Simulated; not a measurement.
Data sheet: TiPbO3 (DFT)

TiPbO3:
Space group Pm-3m (No. 221); a = 3.9228 Å, b = 3.9228 Å, c = 3.9228 Å, α = 90.00°, β = 90.00°, γ = 90.00°

```csv
atom,site,symmetry,x,y,z
Ti,1b,m-3m,0.5000,0.5000,0.5000
Pb,1a,m-3m,0.0000,0.0000,0.0000
O,3c,4/mm.m,0.0000,0.5000,0.5000
```

Space group Pm-3m (No. 221), cubic perovskite; conventional cell a = b = c = 3.923 Å, α = β = γ = 90.00°.

Method: plane-wave PAW HSE06. Geometry: relaxed at this level of theory. Other levels are named where they apply.

### Cell and energy

```
Item                 Result
---------------  ----------
Volume per atom    12.07 Å³
Density          8.34 g/cm³
```

### Electronic structure

```
Property                                                                               Value
----------------------------  --------------------------------------------------------------
Band gap                                               2.72 eV (smallest direct gap 2.73 eV)
Valence-band maximum                                                                    at X
Conduction-band minimum                                                                 at Γ
Gap with spin–orbit coupling  2.67 eV (at the special points and the edges found without it)
```

### Mechanics

```
Quantity                             Result
----------------------------------  -------
Bulk modulus (Birch–Murnaghan fit)  198 GPa
Pressure derivative B′                  4.4
```

### Charges

```
Property                              Result
-------------  -----------------------------
Bader charges  Ti +2.43, Pb +1.49, O -1.30 e
```

Measured values beside these (the calculation is for a static lattice, so differences also hold thermal and zero-point effects unless the basis says static lattice):

| quantity | measured | HSE06 | basis and source |
|---|---|---|---|
| a (Å) | 3.930 | 3.923 | 0 K or low temperature; 0 K; cubic phase extrapolated to 0 K; as given in D. I. Bilc, R. Orlando, R. Shaltaf et al., Physical Review B (2008), arXiv:0805.0753 |

This is a known high-temperature phase of the composition, computed here at zero pressure and temperature. The cell was relaxed with HSE06 under the symmetry of its start; whether a distortion lowers the energy is not shown. The run is not spin-polarised. The hybrid was solved on a coarse mesh, the path and, where they were found, the r²SCAN edge points; its band edges are the extreme levels among these. Spin–orbit coupling is left out wherever it is not named.

Potentials: the earlier of the program's two PAW sets. The files were generated under PBE; for other functionals the program regenerates the frozen cores, and for LDA and PBEsol the local potential too.
